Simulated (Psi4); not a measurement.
# ClF (chlorine monofluoride): wB97M-V/cc-pVTZ

Aim: the vertical singlet–triplet gap of ClF (chlorine monofluoride) at wB97M-V/cc-pVTZ, from 2 runs. 

The calculation is run with Psi4 1.11.

1 further run of the same task is left out (it didn't finish).

**Experimental background.**

NIST CCCBDB quotes, for the gas: dipole moment 0.88 D.

The results are compared with them further down.

## (1) The system as given

ClF has 2 atoms, charge 0, and is taken as a singlet. SMILES: `FCl`. The coordinates come from a PBE0-D4/def2-TZVP relaxation.

Bond lengths: F1–Cl2 1.620 Å.

## (2) A single-point energy at wB97M-V/cc-pVTZ

Input file input.dat:

```
memory 2200 mb

molecule {
  0 1
  F      0.00000000     0.00000000     0.05912953
  Cl     0.00000000     0.00000000     3.11986224
  units bohr
  symmetry c1
}

set reference rks
set puream true
set e_convergence 1e-09
set d_convergence 1e-08
set scf_type pk
set dft_radial_points 99
set dft_spherical_points 590

result, w = energy('wb97m-v/cc-pVTZ', return_wfn=True)
```

On the command line:

```bash
$ psi4 -i input.dat -o output.dat -n 1
```

output.dat:

```text
Psi4 1.11 release

   => Loading Basis Set <=

    Name: CC-PVTZ
    Role: ORBITAL
    Keyword: BASIS

         ---------------------------------------------------------
                                   SCF
                              RKS Reference
                        1 Threads,   2098 MiB Core
         ---------------------------------------------------------

  ==> Geometry <==

    Molecular point group: c1
    Full point group: C_inf_v

    Geometry (in Bohr), charge = 0, multiplicity = 1:

       Center              X                  Y                   Z               Mass
    ------------   -----------------  -----------------  -----------------  -----------------
         F            0.000000000000     0.000000000000    -1.983245387590    18.998403162730
         CL           0.000000000000     0.000000000000     1.077487322410    34.968852682000

  Running in c1 symmetry.

  Rotational constants: A = ************  B =      0.52201  C =      0.52201 [cm^-1]
  Rotational constants: A = ************  B =  15649.33821  C =  15649.33821 [MHz]
  Nuclear repulsion =   49.988030480453162

  Charge       = 0
  Multiplicity = 1
  Electrons    = 26
  Nalpha       = 13
  Nbeta        = 13

  ==> Algorithm <==

  SCF Algorithm Type is PK.
  DIIS enabled.
  MOM disabled.
  Fractional occupation disabled.
  Guess Type is SAD.
  Energy threshold   = 1.00e-09
  Density threshold  = 1.00e-08
  Integral threshold = 1.00e-12

  ==> Primary Basis <==

  Basis Set: CC-PVTZ
    Blend: CC-PVTZ
    Number of shells: 22
    Number of basis functions: 64
    Number of Cartesian functions: 74
    Spherical Harmonics?: true
    Max angular momentum: 3

  ==> DFT Potential <==

   => LibXC <=

    Version 7.1.2

   => Composite Functional: WB97M-V <=

    wB97M-V Hyb-GGA Exchange-Correlation Functional

    Deriv               =              1
    GGA                 =           TRUE
    Meta                =           TRUE

    Exchange Hybrid     =           TRUE
    MP2 Hybrid          =          FALSE

   => Exchange-Correlation Functionals <=

    1.0000   wB97M-V exchange-correlation functional

   => Exact (HF) Exchange <=

    0.8500            HF,LR [omega = 0.3000]
    0.1500               HF

   => LibXC Density Thresholds  <==

    XC_HYB_MGGA_XC_WB97M_V:  1.00E-13

   => VV10 Non-Local Parameters <=

    VV10 B              =     6.0000E+00
    VV10 C              =     1.0000E-02

   => Molecular Quadrature <=

    Radial Scheme          =       TREUTLER
    Pruning Scheme         =           NONE
    Nuclear Scheme         =       TREUTLER

    Blocking Scheme        =         OCTREE
    BS radius alpha        =              1
    Pruning alpha          =              1
    Radial Points          =             99
    Spherical Points       =            590
    Total Points           =         109293
    Total Blocks           =            885
    Max Points             =            256
    Max Functions          =             64
    Weights Tolerance      =       1.00E-15

  ==> Integral Setup <==

  Using in-core PK algorithm.
   Calculation information:
      Number of atoms:                   2
      Number of AO shells:              22
      Number of primitives:             86
      Number of atomic orbitals:        74
      Number of basis functions:        64

      Integral cutoff                 1.00e-12
      Number of threads:                 1

  Performing in-core PK
  Using 6492720 doubles for integral storage.
  We computed 32131 shell quartets total.
  Whereas there are 32131 unique shell quartets.

  Computing range-separated integrals for PK
  We computed 32131 wK shell quartets total.
  Whereas there are 32131 wK unique shell quartets.

  ==> DiskJK: Disk-Based J/K Matrices <==

    J tasked:                  Yes
    K tasked:                  Yes
    wK tasked:                 Yes
    Omega:               3.000E-01
    Memory [MiB]:             1101
    Schwarz Cutoff:          1E-12

  Cached 100.0% of DFT collocation blocks in 0.461 [GiB].

  Minimum eigenvalue in the overlap matrix is 1.1405023469E-02.
  Reciprocal condition number of the overlap matrix is 3.4076019182E-03.
    Using symmetric orthogonalization.

  ==> Pre-Iterations <==

  SCF Guess: Superposition of Atomic Densities via on-the-fly atomic UHF (no occupation information).

   -------------------------
    Irrep   Nso     Nmo
   -------------------------
     A         64      64
   -------------------------
    Total      64      64
   -------------------------

  ==> Iterations <==

                        Total Energy        Delta E     RMS |[F,P]|

   @RKS iter SAD:  -559.74052943865831   -5.59741e+02   0.00000e+00
   @RKS iter   1:  -559.94767855719397   -2.07149e-01   4.03701e-03 ADIIS/DIIS
   @RKS iter   2:  -559.96157939472096   -1.39008e-02   2.79198e-03 ADIIS/DIIS
   @RKS iter   3:  -559.96878663996483   -7.20725e-03   8.97345e-04 ADIIS/DIIS
   @RKS iter   4:  -559.96970485033603   -9.18210e-04   1.29609e-04 ADIIS/DIIS
   @RKS iter   5:  -559.96974056394072   -3.57136e-05   3.54647e-05 DIIS
   @RKS iter   6:  -559.96974315689101   -2.59295e-06   6.38598e-06 DIIS
   @RKS iter   7:  -559.96974329910654   -1.42216e-07   1.40981e-06 DIIS
   @RKS iter   8:  -559.96974330610658   -7.00004e-09   4.52302e-07 DIIS
   @RKS iter   9:  -559.96974330656428   -4.57703e-10   2.85256e-08 DIIS
   @RKS iter  10:  -559.96974330656815   -3.86535e-12   4.67866e-09 DIIS
  Energy and wave function converged.

  ==> Post-Iterations <==

   Electrons on quadrature grid:
      Ntotal   =   26.0000002434 ; deviation = 2.434e-07

    Orbital Energies [Eh]
    ---------------------

    Doubly Occupied:

       1A   -101.973573     2A    -24.952515     3A     -9.725405
       4A     -7.436110     5A     -7.419377     6A     -7.419377
       7A     -1.376578     8A     -0.955997     9A     -0.637330
      10A     -0.601077    11A     -0.601077    12A     -0.430165
      13A     -0.430165

    Virtual:

      14A     -0.012284    15A      0.393285    16A      0.407591
      17A      0.407591    18A      0.481776    19A      0.522660
      20A      0.522660    21A      0.537481    22A      0.537481
      23A      0.670314    24A      0.897260    25A      0.903255
      26A      0.903255    27A      1.544395    28A      1.831442
      29A      1.831442    30A      1.885506    31A      1.885507
      32A      1.949145    33A      1.972031    34A      1.972031
      35A      1.984994    36A      1.984994    37A      2.141385
      38A      2.141385    39A      2.250978    40A      2.261796
      41A      2.261798    42A      2.262161    43A      2.262161
      44A      2.524027    45A      2.803019    46A      2.803019
      47A      3.135888    48A      4.291013    49A      4.686159
      50A      4.686159    51A      5.429845    52A      6.955922
      53A      6.955949    54A      6.972149    55A      6.972149
      56A      7.039623    57A      7.039623    58A      7.118102
      59A      8.362205    60A      8.362226    61A      8.587342
      62A      8.587342    63A      8.895167    64A     10.529403

    Final Occupation by Irrep:
              A
    DOCC [    13 ]
    NA   [    13 ]
    NB   [    13 ]

  @RKS Final Energy:  -559.96974330656815

   => Energetics <=

    Nuclear Repulsion Energy =             49.9880304804531619
    One-Electron Energy =                -873.5226500771094607
    Two-Electron Energy =                 292.9807192626406618
    DFT Exchange-Correlation Energy =     -29.5256951988638718
    Empirical Dispersion Energy =           0.0000000000000000
    VV10 Nonlocal Energy =                  0.1098522263114791
    Total Energy =                       -559.9697433065681480

Computation Completed

Properties will be evaluated at   0.000000,   0.000000,   0.000000 [a0]

Properties computed using the SCF density matrix

 Multipole Moments:

 ------------------------------------------------------------------------------------
     Multipole            Electronic (a.u.)      Nuclear  (a.u.)        Total (a.u.)
 ------------------------------------------------------------------------------------

 L = 1.  Multiply by 2.5417464519 to convert [e a0] to [Debye]
 Dipole X            :          0.0000000            0.0000000            0.0000000
 Dipole Y            :         -0.0000000            0.0000000           -0.0000000
 Dipole Z            :         -0.1039230            0.4680760            0.3641530
 Magnitude           :                                                    0.3641530

 ------------------------------------------------------------------------------------

	total time  =         30 seconds =       0.50 minutes

    Psi4 run time: 0:00:30.24
```

Wall time 33 s (1 thread of Intel Xeon at 2.50GHz (Skylake/Cascade Lake), shared host); peak memory 0.93 GiB.

## (3) The triplet at the same level

Input file job.py:

```python
import psi4

psi4.set_memory(2200000000)
psi4.set_num_threads(1)
psi4.set_output_file('psi4.out', False)

mol = psi4.geometry("""
0 3
F      0.000000     0.000000     0.031290
Cl     0.000000     0.000000     1.650960
symmetry c1
""")

psi4.set_options({
    'basis': 'cc-pVTZ',
    'reference': 'uks',
    'puream': True,
    'e_convergence': 1e-09,
    'd_convergence': 1e-08,
    'scf_type': 'pk',
    'dft_radial_points': 99,
    'dft_spherical_points': 590,
    'maxiter': 100,
})

energy_value, wavefunction = psi4.energy('WB97M-V', molecule=mol, return_wfn=True)
print(f'total energy {energy_value:.8f} hartree = {energy_value * 27.211386:.5f} eV')
```

On the command line:

```bash
$ python job.py
```

psi4.out:

```text
Psi4 1.11 release

   => Loading Basis Set <=

    Name: CC-PVTZ
    Role: ORBITAL
    Keyword: BASIS

         ---------------------------------------------------------
                                   SCF
                              UKS Reference
                        1 Threads,   2098 MiB Core
         ---------------------------------------------------------

  ==> Geometry <==

    Molecular point group: c1
    Full point group: C_inf_v

    Geometry (in Angstrom), charge = 0, multiplicity = 3:

       Center              X                  Y                   Z               Mass
    ------------   -----------------  -----------------  -----------------  -----------------
         F            0.000000000000     0.000000000000    -1.049488263521    18.998403162730
         CL           0.000000000000     0.000000000000     0.570181736479    34.968852682000

  Running in c1 symmetry.

  Rotational constants: A = ************  B =      0.52201  C =      0.52201 [cm^-1]
  Rotational constants: A = ************  B =  15649.33817  C =  15649.33817 [MHz]
  Nuclear repulsion =   49.988030421326577

  Charge       = 0
  Multiplicity = 3
  Electrons    = 26
  Nalpha       = 14
  Nbeta        = 12

  ==> Algorithm <==

  SCF Algorithm Type is PK.
  DIIS enabled.
  MOM disabled.
  Fractional occupation disabled.
  Guess Type is SAD.
  Energy threshold   = 1.00e-09
  Density threshold  = 1.00e-08
  Integral threshold = 1.00e-12

  ==> Primary Basis <==

  Basis Set: CC-PVTZ
    Blend: CC-PVTZ
    Number of shells: 22
    Number of basis functions: 64
    Number of Cartesian functions: 74
    Spherical Harmonics?: true
    Max angular momentum: 3

  ==> DFT Potential <==

   => LibXC <=

    Version 7.1.2

   => Composite Functional: WB97M-V <=

    wB97M-V Hyb-GGA Exchange-Correlation Functional

    Deriv               =              1
    GGA                 =           TRUE
    Meta                =           TRUE

    Exchange Hybrid     =           TRUE
    MP2 Hybrid          =          FALSE

   => Exchange-Correlation Functionals <=

    1.0000   wB97M-V exchange-correlation functional

   => Exact (HF) Exchange <=

    0.8500            HF,LR [omega = 0.3000]
    0.1500               HF

   => LibXC Density Thresholds  <==

    XC_HYB_MGGA_XC_WB97M_V:  1.00E-13

   => VV10 Non-Local Parameters <=

    VV10 B              =     6.0000E+00
    VV10 C              =     1.0000E-02

   => Molecular Quadrature <=

    Radial Scheme          =       TREUTLER
    Pruning Scheme         =           NONE
    Nuclear Scheme         =       TREUTLER

    Blocking Scheme        =         OCTREE
    BS radius alpha        =              1
    Pruning alpha          =              1
    Radial Points          =             99
    Spherical Points       =            590
    Total Points           =         109293
    Total Blocks           =            885
    Max Points             =            256
    Max Functions          =             64
    Weights Tolerance      =       1.00E-15

  ==> Integral Setup <==

  Using in-core PK algorithm.
   Calculation information:
      Number of atoms:                   2
      Number of AO shells:              22
      Number of primitives:             86
      Number of atomic orbitals:        74
      Number of basis functions:        64

      Integral cutoff                 1.00e-12
      Number of threads:                 1

  Performing in-core PK
  Using 6492720 doubles for integral storage.
  We computed 32131 shell quartets total.
  Whereas there are 32131 unique shell quartets.

  Computing range-separated integrals for PK
  We computed 32131 wK shell quartets total.
  Whereas there are 32131 wK unique shell quartets.

  ==> DiskJK: Disk-Based J/K Matrices <==

    J tasked:                  Yes
    K tasked:                  Yes
    wK tasked:                 Yes
    Omega:               3.000E-01
    Memory [MiB]:             1101
    Schwarz Cutoff:          1E-12

  Cached 100.0% of DFT collocation blocks in 0.461 [GiB].

  Minimum eigenvalue in the overlap matrix is 1.1405023517E-02.
  Reciprocal condition number of the overlap matrix is 3.4076019350E-03.
    Using symmetric orthogonalization.

  ==> Pre-Iterations <==

  SCF Guess: Superposition of Atomic Densities via on-the-fly atomic UHF (no occupation information).

   -------------------------
    Irrep   Nso     Nmo
   -------------------------
     A         64      64
   -------------------------
    Total      64      64
   -------------------------

  ==> Iterations <==

                        Total Energy        Delta E     RMS |[F,P]|

   @UKS iter SAD:  -559.74052943577362   -5.59741e+02   0.00000e+00
   @UKS iter   1:  -559.81580296446032   -7.52735e-02   4.55466e-03 DIIS/ADIIS
   @UKS iter   2:  -559.80891618040232    6.88678e-03   5.50161e-03 DIIS/ADIIS
   @UKS iter   3:  -559.84328298949436   -3.43668e-02   6.81011e-04 DIIS/ADIIS
   @UKS iter   4:  -559.84394755230971   -6.64563e-04   1.29144e-04 DIIS/ADIIS
   @UKS iter   5:  -559.84400591312431   -5.83608e-05   4.04959e-05 DIIS
   @UKS iter   6:  -559.84401054992099   -4.63680e-06   1.39931e-05 DIIS
   @UKS iter   7:  -559.84401136827637   -8.18355e-07   5.54827e-06 DIIS
   @UKS iter   8:  -559.84401164278324   -2.74507e-07   3.25950e-06 DIIS
   @UKS iter   9:  -559.84401174235165   -9.95684e-08   8.35505e-07 DIIS
   @UKS iter  10:  -559.84401175336120   -1.10095e-08   2.06372e-07 DIIS
   @UKS iter  11:  -559.84401175387586   -5.14660e-10   4.90253e-08 DIIS
   @UKS iter  12:  -559.84401175388962   -1.37561e-11   9.41096e-09 DIIS
  Energy and wave function converged.

  ==> Post-Iterations <==

   Electrons on quadrature grid:
      Nalpha   =   14.0000001020 ; deviation = 1.020e-07
      Nbeta    =   12.0000000944 ; deviation = 9.437e-08
      Ntotal   =   26.0000001963 ; deviation = 1.963e-07

   @Spin Contamination Metric:   4.940949271E-03
   @S^2 Expected:                2.000000000E+00
   @S^2 Observed:                2.004940949E+00
   @S   Expected:                1.000000000E+00
   @S   Observed:                1.000000000E+00

    Orbital Energies [Eh]
    ---------------------

    Alpha Occupied:

       1A   -101.985156     2A    -24.930575     3A     -9.736281
       4A     -7.446300     5A     -7.442767     6A     -7.427824
       7A     -1.381001     8A     -0.987962     9A     -0.676348
      10A     -0.622954    11A     -0.598719    12A     -0.476770
      13A     -0.444344    14A     -0.304934

    Alpha Virtual:

      15A      0.386877    16A      0.389274    17A      0.402767
      18A      0.464149    19A      0.486797    20A      0.488572
      21A      0.502764    22A      0.528676    23A      0.656004
      24A      0.882658    25A      0.894101    26A      0.906802
      27A      1.541494    28A      1.814251    29A      1.837565
      30A      1.858973    31A      1.859932    32A      1.923504
      33A      1.930434    34A      1.955278    35A      1.960331
      36A      1.960666    37A      2.092321    38A      2.092701
      39A      2.197643    40A      2.216554    41A      2.241241
      42A      2.242348    43A      2.247385    44A      2.519945
      45A      2.776971    46A      2.801413    47A      3.124574
      48A      4.265529    49A      4.669454    50A      4.693719
      51A      5.418493    52A      6.954343    53A      6.954995
      54A      6.960438    55A      6.960515    56A      7.038202
      57A      7.056504    58A      7.132384    59A      8.347875
      60A      8.347930    61A      8.564635    62A      8.586491
      63A      8.883634    64A     10.525596

    Beta Occupied:

       1A   -101.974640     2A    -24.906513     3A     -9.726126
       4A     -7.424092     5A     -7.423424     6A     -7.420458
       7A     -1.328814     8A     -0.923825     9A     -0.592748
      10A     -0.574591    11A     -0.542131    12A     -0.415770

    Beta Virtual:

      13A     -0.135981    14A      0.027194    15A      0.400394
      16A      0.404494    17A      0.409169    18A      0.488290
      19A      0.530315    20A      0.532631    21A      0.560586
      22A      0.568074    23A      0.692706    24A      0.917490
      25A      0.918158    26A      0.926903    27A      1.562455
      28A      1.865145    29A      1.865204    30A      1.898781
      31A      1.898792    32A      1.988510    33A      1.999407
      34A      1.999632    35A      2.001474    36A      2.002894
      37A      2.148698    38A      2.151637    39A      2.276133
      40A      2.280494    41A      2.281315    42A      2.283270
      43A      2.284354    44A      2.561200    45A      2.830456
      46A      2.832211    47A      3.171888    48A      4.315025
      49A      4.720169    50A      4.730722    51A      5.475260
      52A      6.991863    53A      6.992074    54A      6.993215
      55A      6.993279    56A      7.086035    57A      7.089016
      58A      7.175007    59A      8.402082    60A      8.402701
      61A      8.642284    62A      8.647434    63A      8.960854
      64A     10.568626

    Final Occupation by Irrep:
              A
    DOCC [    12 ]
    SOCC [     2 ]
    NA   [    14 ]
    NB   [    12 ]

  @UKS Final Energy:  -559.84401175388962

   => Energetics <=

    Nuclear Repulsion Energy =             49.9880304213265774
    One-Electron Energy =                -873.4631495652180320
    Two-Electron Energy =                 293.0629904315409817
    DFT Exchange-Correlation Energy =     -29.5416282416634779
    Empirical Dispersion Energy =           0.0000000000000000
    VV10 Nonlocal Energy =                  0.1097452001243571
    Total Energy =                       -559.8440117538896175

  UHF NO Occupations:
  HONO-2 :   12  A 1.9988753
  HONO-1 :   13  A 1.0000000
  HONO-0 :   14  A 1.0000000
  LUNO+0 :   15  A 0.0011247
  LUNO+1 :   16  A 0.0006822
  LUNO+2 :   17  A 0.0002999
  LUNO+3 :   18  A 0.0002119

Computation Completed

Properties will be evaluated at   0.000000,   0.000000,   0.000000 [a0]

Properties computed using the SCF density matrix

 Multipole Moments:

 ------------------------------------------------------------------------------------
     Multipole            Electronic (a.u.)      Nuclear  (a.u.)        Total (a.u.)
 ------------------------------------------------------------------------------------

 L = 1.  Multiply by 2.5417464519 to convert [e a0] to [Debye]
 Dipole X            :         -0.0000000            0.0000000           -0.0000000
 Dipole Y            :          0.0000000            0.0000000            0.0000000
 Dipole Z            :         -0.1306676            0.4680760            0.3374084
 Magnitude           :                                                    0.3374084

 ------------------------------------------------------------------------------------

	total time  =         43 seconds =       0.72 minutes
```

Standard output:

```text
total energy -559.84401175 hartree = -15234.13150 eV
```

Wall time 46 s (1 thread of Intel Xeon at 2.50GHz (Skylake/Cascade Lake), shared host); peak memory 0.93 GiB.

## (4) Results

At wB97M-V/cc-pVTZ:

| quantity | value |
| --- | --- |
| singlet: total energy | -559.96974 Eh |
| singlet: dipole moment | 0.93 D |
| singlet: HOMO energy | -11.71 eV |
| singlet: LUMO energy | -0.33 eV |
| singlet: HOMO–LUMO gap | 11.37 eV |
| triplet: total energy | -559.84401 Eh |
| triplet: dipole moment | 0.86 D |
| triplet: HOMO energy (highest over α and β) | -8.30 eV |
| triplet: LUMO energy (lowest over α and β) | -3.70 eV |
| triplet: ⟨S²⟩ | 2.005 |
| vertical energy of the triplet above the singlet | 3.421 eV |

In words: At this shape the triplet lies 3.42 eV (330 kJ/mol) above the singlet. At wB97M-V/cc-pVTZ: Experiment gives 0.88 D for the dipole moment (NIST CCCBDB), so the computed value is 0.05 D (5 %) too high.
